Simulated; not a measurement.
System: 1T (CdI2-type) HfSe2. Method: PBEsol-D3(BJ) (PAW).

Numerical settings: plane-wave cutoff 520 eV, 12×12×6 k mesh (along the axes of the cell as run), Fermi–Dirac smearing 0.01 eV, scalar-relativistic PAW data made under PBE.

Computed at the level's own relaxed cell.

### Question
Predict the volume per atom, bulk modulus B0, c axis length and pressure derivative B′ of the bulk modulus.

### Answer

volume per atom: 22.54 Å³/atom
bulk modulus B0: 41.7 GPa
c axis length: 5.873 Å
pressure derivative B′ of the bulk modulus: 8.4

The run finds no gap.

Measured, for comparison: lattice parameter c 6.153 Å (temperature not stated, zero-point anharmonic expansion removed (computed with revB86b-DF2); no thermal correction; as tabulated in Björkman (2014), arXiv:1406.2436). Computed (rounded) less measured: lattice parameter c -4.6 %.

Note: the gap of the solid is closed in this run; this level leaves the solid without a gap, although one is measured; the bulk modulus comes from volumes at which shape and atoms were relaxed.

Spin–orbit coupling is not included; it can open a gap where bands touch, and shift volumes and moduli.

Static lattice: no zero-point or thermal effects.
